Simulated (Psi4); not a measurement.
# C4H6 (SMILES CC1=CC1): B3LYP/6-31G(d) (Cartesian functions), part 2 of 2

Psi4 1.11.

## Step 3: The doublet cation: energy and gradient at UB3LYP/6-31G(d) (Cartesian functions)

File c4h6.in:

```
memory 2200 MB

molecule {
  1 2
  C     -1.98799188     1.44460114    -1.31524938
  C     -0.14643488    -0.24919818    -0.12400383
  C      0.74500563    -2.46607370     0.34918359
  C      2.15802944    -0.30940486     1.52139961
  H     -3.39311664     0.39774955    -2.40282456
  H     -2.96138981     2.57184167     0.11893936
  H     -1.03109127     2.77784071    -2.57288102
  H      0.65673652    -4.48743814     0.13556895
  H      1.97808972     0.05580361     3.54457819
  H      3.98218207     0.26429710     0.74525129
  units au
  symmetry c1
  no_reorient
  no_com
}

set basis 6-31G*
set reference uks
set puream false
set e_convergence 1e-09
set d_convergence 1e-08
set scf_type pk
set dft_radial_points 99
set dft_spherical_points 590
set maxiter 100

e_tot, wfn = gradient('b3lyp', return_wfn=True)
oeprop(wfn, 'QUADRUPOLE', 'MAYER_INDICES', 'DIPOLE', title='B3LYP')
print_variables()
```

Started as:

```sh
psi4 -i c4h6.in -o c4h6.out -n 1
```

c4h6.out:

```text
Psi4 1.11 release

gradient() will perform analytic gradient computation.

   => Loading Basis Set <=

    Name: 6-31G*
    Role: ORBITAL
    Keyword: BASIS

         ---------------------------------------------------------
                                   SCF
                              UKS Reference
                        1 Threads,   2098 MiB Core
         ---------------------------------------------------------

  ==> Geometry <==

    Molecular point group: c1
    Full point group: C1

    Geometry (in Bohr), charge = 1, multiplicity = 2:

       Center              X                  Y                   Z               Mass
    ------------   -----------------  -----------------  -----------------  -----------------
         C           -1.987991880000     1.444601140000    -1.315249380000    12.000000000000
         C           -0.146434880000    -0.249198180000    -0.124003830000    12.000000000000
         C            0.745005630000    -2.466073700000     0.349183590000    12.000000000000
[... 6 lines of this table left out ...]
         H            3.982182070000     0.264297100000     0.745251290000     1.007825032230

  Running in c1 symmetry.

  Rotational constants: A =      0.68290  B =      0.21026  C =      0.17133 [cm^-1]
  Rotational constants: A =  20472.79344  B =   6303.54773  C =   5136.31274 [MHz]
  Nuclear repulsion =  108.734770454525190

  Charge       = 1
  Multiplicity = 2
  Electrons    = 29
  Nalpha       = 15
  Nbeta        = 14

  ==> Algorithm <==

  SCF Algorithm Type is PK.
  DIIS enabled.
  MOM disabled.
  Fractional occupation disabled.
  Guess Type is SAD.
  Energy threshold   = 1.00e-09
  Density threshold  = 1.00e-08
  Integral threshold = 1.00e-12

  ==> Primary Basis <==

  Basis Set: 6-31G*
    Blend: 6-31G*
    Number of shells: 36
    Number of basis functions: 72
    Number of Cartesian functions: 72
    Spherical Harmonics?: false
    Max angular momentum: 2

  ==> DFT Potential <==

   => LibXC <=

    Version 7.1.2

   => Composite Functional: B3LYP <=

    B3LYP Hyb-GGA Exchange-Correlation Functional

    Deriv               =              1
    GGA                 =           TRUE
    Meta                =          FALSE

    Exchange Hybrid     =           TRUE
    MP2 Hybrid          =          FALSE

   => Exchange Functionals <=

    0.0800   Slater exchange
    0.7200         Becke 88

   => Exact (HF) Exchange <=

    0.2000               HF

   => Correlation Functionals <=

    0.1900   Vosko, Wilk & Nusair (VWN5_RPA)
    0.8100   Lee, Yang & Parr

   => LibXC Density Thresholds  <==

    XC_HYB_GGA_XC_B3LYP:  1.00E-15

   => Molecular Quadrature <=

    Radial Scheme          =       TREUTLER
    Pruning Scheme         =           NONE
    Nuclear Scheme         =       TREUTLER

    Blocking Scheme        =         OCTREE
    BS radius alpha        =              1
    Pruning alpha          =              1
    Radial Points          =             99
    Spherical Points       =            590
    Total Points           =         548207
    Total Blocks           =           3899
    Max Points             =            256
    Max Functions          =             72
    Weights Tolerance      =       1.00E-15

  ==> Integral Setup <==

  Using in-core PK algorithm.
   Calculation information:
      Number of atoms:                  10
      Number of AO shells:              36
      Number of primitives:             84
      Number of atomic orbitals:        72
      Number of basis functions:        72

      Integral cutoff                 1.00e-12
      Number of threads:                 1

  Performing in-core PK
  Using 6909012 doubles for integral storage.
  We computed 217431 shell quartets total.
  Whereas there are 222111 unique shell quartets.

  ==> DiskJK: Disk-Based J/K Matrices <==

    J tasked:                  Yes
    K tasked:                  Yes
    wK tasked:                  No
    Memory [MiB]:              545
    Schwarz Cutoff:          1E-12

  Cached 100.0% of DFT collocation blocks in 1.004 [GiB].

  Minimum eigenvalue in the overlap matrix is 1.5011375848E-03.
  Reciprocal condition number of the overlap matrix is 2.0576892137E-04.
    Using symmetric orthogonalization.

  ==> Pre-Iterations <==

  SCF Guess: Superposition of Atomic Densities via on-the-fly atomic UHF (no occupation information).

   -------------------------
    Irrep   Nso     Nmo
   -------------------------
     A         72      72
   -------------------------
    Total      72      72
   -------------------------

  ==> Iterations <==

                        Total Energy        Delta E     RMS |[F,P]|

   @UKS iter SAD:  -155.53894444940181   -1.55539e+02   0.00000e+00
   @UKS iter   1:  -155.45206395963029    8.68805e-02   7.81071e-03 DIIS/ADIIS
   @UKS iter   2:  -155.45960876346925   -7.54480e-03   7.45919e-03 DIIS/ADIIS
   @UKS iter   3:  -155.61295288240501   -1.53344e-01   7.13089e-04 DIIS/ADIIS
   @UKS iter   4:  -155.61398809696263   -1.03521e-03   3.87377e-04 DIIS/ADIIS
   @UKS iter   5:  -155.61437230524481   -3.84208e-04   3.31669e-05 DIIS
   @UKS iter   6:  -155.61437842938955   -6.12414e-06   1.61716e-05 DIIS
   @UKS iter   7:  -155.61437946825095   -1.03886e-06   1.02697e-05 DIIS
   @UKS iter   8:  -155.61437983879787   -3.70547e-07   1.71036e-06 DIIS
   @UKS iter   9:  -155.61437985646242   -1.76645e-08   5.46653e-07 DIIS
   @UKS iter  10:  -155.61437985761447   -1.15205e-09   3.72836e-07 DIIS
   @UKS iter  11:  -155.61437985801606   -4.01599e-10   1.22642e-07 DIIS
   @UKS iter  12:  -155.61437985806472   -4.86580e-11   1.36822e-08 DIIS
   @UKS iter  13:  -155.61437985806552   -7.95808e-13   4.36937e-09 DIIS
  Energy and wave function converged.
[... 8 lines left out ...]
   @Spin Contamination Metric:   2.548820804E-03
   @S^2 Expected:                7.500000000E-01
   @S^2 Observed:                7.525488208E-01
   @S   Expected:                5.000000000E-01
   @S   Observed:                5.000000000E-01
[... 37 lines left out ...]
    Final Occupation by Irrep:
[... 6 lines left out ...]
  @UKS Final Energy:  -155.61437985806552
[... 3 lines left out ...]
    Nuclear Repulsion Energy =            108.7347704545251901
    One-Electron Energy =                -415.5420752286029256
    Two-Electron Energy =                 170.2797099755026125
    DFT Exchange-Correlation Energy =     -19.0867850594903743
    Empirical Dispersion Energy =           0.0000000000000000
    VV10 Nonlocal Energy =                  0.0000000000000000
    Total Energy =                       -155.6143798580655186
[... 23 lines left out ...]
 Dipole X            :         -3.5562316            3.8430605            0.2868288
 Dipole Y            :          7.4114058           -7.9003591           -0.4889533
 Dipole Z            :         -1.9875328            2.1566122            0.1690793
[... 96 lines left out ...]
    Weights Tolerance      =       1.00E-15
[... 10 lines left out ...]
	total time  =          3 seconds =       0.05 minutes

Properties will be evaluated at   0.000000,   0.000000,   0.000000 [a0]

Properties computed using the B3LYP density matrix

 Multipole Moments:

 ------------------------------------------------------------------------------------
     Multipole            Electronic (a.u.)      Nuclear  (a.u.)        Total (a.u.)
 ------------------------------------------------------------------------------------

 L = 1.  Multiply by 2.5417464519 to convert [e a0] to [Debye]
 Dipole X            :         -3.5562316            3.8430605            0.2868288
 Dipole Y            :          7.4114058           -7.9003591           -0.4889533
 Dipole Z            :         -1.9875328            2.1566122            0.1690793
 Magnitude           :                                                    0.5915521

 L = 2.  Multiply by 1.3450342976 to convert [e a0^2] to [Debye ang]
 Quadrupole XX       :       -108.7755384           96.6622112          -12.1133272
 Quadrupole XY       :         44.0713257          -45.6560901           -1.5847644
 Quadrupole XZ       :        -55.6147224           57.5793612            1.9646388
[... 5 lines of this table left out ...]
 Traceless ZZ        :         25.3446595          -26.6819935           -1.3373340

 ------------------------------------------------------------------------------------

  Mayer Bond Indices:

  Total Bond Index:
  Irrep: 1 Size: 10 x 10

                 1                   2                   3                   4                   5

    1     0.00000000000000     1.11040334642777    -0.01032115383518     0.01016180506433     0.90768326937466
    2     1.11040334642777     0.00000000000000     1.39046545490109     1.01473086931864    -0.00446300470606
    3    -0.01032115383518     1.39046545490109     0.00000000000000     1.01534690455849     0.00274327218261
[... 6 lines of this table left out ...]
   10     0.00391203668353     0.01670178520819     0.02304971927117     0.82713749941954     0.00019617589601

                 6                   7                   8                   9                  10

    1     0.86379906122582     0.86396904351424     0.00028261953155     0.00391022668537     0.00391203668353
    2     0.02603636314237     0.02593649724796     0.00186719423806     0.01669633114128     0.01670178520819
    3     0.01304903203305     0.01302463757765     0.88073130002236     0.02304932427847     0.02304971927117
[... 6 lines of this table left out ...]
   10     0.00233437597426     0.00165932829495     0.00000404116963    -0.00223144614225     0.00000000000000

  Alpha Contribution:
  Irrep: 1 Size: 10 x 10

                 1                   2                   3                   4                   5

    1     0.00000000000000     0.52576562798876    -0.00281594753849     0.00294660787663     0.45366523745740
    2     0.52576562798876     0.00000000000000     0.90121039610396     0.46518931079649    -0.00217802960834
    3    -0.00281594753849     0.90121039610396     0.00000000000000     0.45757282131488     0.00135095899342
[... 6 lines of this table left out ...]
   10     0.00013952701072    -0.00060672291940     0.00129017488198     0.46311446911462     0.00009994480409

                 6                   7                   8                   9                  10

    1     0.44856978799163     0.44858381162104     0.00011837845120     0.00014001756719     0.00013952701072
    2     0.00141499088762     0.00141637387480     0.00111631893828    -0.00060487619176    -0.00060672291940
    3     0.01106172031614     0.01103213444200     0.43558475306896     0.00128669584123     0.00129017488198
[... 6 lines of this table left out ...]
   10     0.00005886983998     0.00046368750553    -0.00000007883685    -0.00427705200044     0.00000000000000

  Beta Contribution:
  Irrep: 1 Size: 10 x 10

                 1                   2                   3                   4                   5

    1     0.00000000000000     0.58463771843901    -0.00750520629669     0.00721519718769     0.45401803191726
    2     0.58463771843901     0.00000000000000     0.48925505879713     0.54954155852214    -0.00228497509772
    3    -0.00750520629669     0.48925505879713     0.00000000000000     0.55777408324361     0.00139231318919
[... 6 lines of this table left out ...]
   10     0.00377250967281     0.01730850812759     0.02175954438919     0.36402303030492     0.00009623109192

                 6                   7                   8                   9                  10

    1     0.41522927323419     0.41538523189320     0.00016424108035     0.00377020911817     0.00377250967281
    2     0.02462137225475     0.02452012337317     0.00075087529977     0.01730120733304     0.01730850812759
    3     0.00198731171690     0.00199250313566     0.44514654695340     0.02176262843724     0.02175954438919
[... 6 lines of this table left out ...]
   10     0.00227550613428     0.00119564078941     0.00000412000648     0.00204560585820     0.00000000000000

  Atomic Valences:

 #  #
 Irrep: 1
      1:    3.753800254672098
      2:    3.598374836919290
      3:    3.351138490989715
      4:    3.731845943891060
      5:    0.903051897132477
      6:    0.894229323311793
      7:    0.894266804972358
      8:    0.899109814965212
      9:    0.872768843512324
     10:    0.872763515775033

  Variable Map:
  ----------------------------------------------------------------------------
  "CURRENT ENERGY"              =>    -155.614379858066
  "CURRENT REFERENCE ENERGY"    =>    -155.614379858066
  "DD SOLVATION ENERGY"         =>       0.000000000000
  "DFT FUNCTIONAL TOTAL ENERGY" =>    -155.614379858066
  "DFT TOTAL ENERGY"            =>    -155.614379858066
  "DFT VV10 ENERGY"             =>       0.000000000000
  "DFT XC ENERGY"               =>     -19.086785059490
  "GRID ELECTRONS ALPHA"        =>      15.000000061475
  "GRID ELECTRONS BETA"         =>      14.000000049224
  "GRID ELECTRONS TOTAL"        =>      29.000000110699
  "NUCLEAR REPULSION ENERGY"    =>     108.734770454525
  "ONE-ELECTRON ENERGY"         =>    -415.542075228603
  "PCM POLARIZATION ENERGY"     =>       0.000000000000
  "PE ENERGY"                   =>       0.000000000000
  "SCF ITERATION ENERGY"        =>    -155.614379858066
  "SCF ITERATIONS"              =>      13.000000000000
  "SCF TOTAL ENERGY"            =>    -155.614379858066
  "TWO-ELECTRON ENERGY"         =>     170.279709975503
  "XC GRID RADIAL POINTS"       =>      99.000000000000
  "XC GRID SPHERICAL POINTS"    =>     590.000000000000
  "XC GRID TOTAL POINTS"        =>  548207.000000000000

  Array Variable Map:
  ----------------------------------------------------------------------------
  "B3LYP DIPOLE"                =>       0.286828817479 ... 0.169079305604 1 by 3
  "B3LYP QUADRUPOLE"            =>     -12.113327211281 ... -13.682943571620 1 by 6
  "CURRENT DIPOLE"              =>       0.286828817479 ... 0.169079305604 1 by 3
  "CURRENT GRADIENT"            =>       0.002133198213 ... 0.001480657785 10 by 3
  "DFT TOTAL GRADIENT"          =>       0.002133198213 ... 0.001480657785 10 by 3
  "SCF DIPOLE"                  =>       0.286828817479 ... 0.169079305604 1 by 3
  "SCF TOTAL ENERGIES"          =>    -155.538944449402 ... -155.614379858066 1 by 14
  "SCF TOTAL GRADIENT"          =>       0.002133198213 ... 0.001480657785 10 by 3

    Psi4 run time: 0:00:20.60
```

It took 22 s on 1 thread of Intel Xeon 6975P-C (Granite Rapids), shared host; peak memory 1.3 GiB.

## Step 4: Results

The summary covers parts 1 to 2.

At B3LYP/6-31G* (Cartesian functions):

```
                                          quantity          value
                        singlet C4H6: total energy  -155.94419 Eh
                       singlet C4H6: dipole moment         0.90 D
                         singlet C4H6: HOMO energy       -6.36 eV
                         singlet C4H6: LUMO energy        0.84 eV
                       singlet C4H6: HOMO–LUMO gap        7.21 eV
                      doublet cation: total energy  -155.61438 Eh
doublet cation: HOMO energy (highest over α and β)      -14.46 eV
 doublet cation: LUMO energy (lowest over α and β)      -11.57 eV
                              doublet cation: ⟨S²⟩          0.753
          doublet cation: largest force on an atom     5.567 eV/Å
vertical ionisation energy (to the doublet cation)       8.975 eV
```

**Reading.** The vertical ionisation energy comes to 8.97 eV (207 kcal/mol). −ε(HOMO) before ionisation, 6.36 eV, is 2.61 eV below this ionisation energy. With no_com the log's rotational constants are taken about the origin, not the centre of mass, so they aren't the molecule's. At B3LYP/6-31G*: The measured dipole moment is 0.84 D (NIST CCCBDB); the computed value is 0.06 D (7 %) too high.
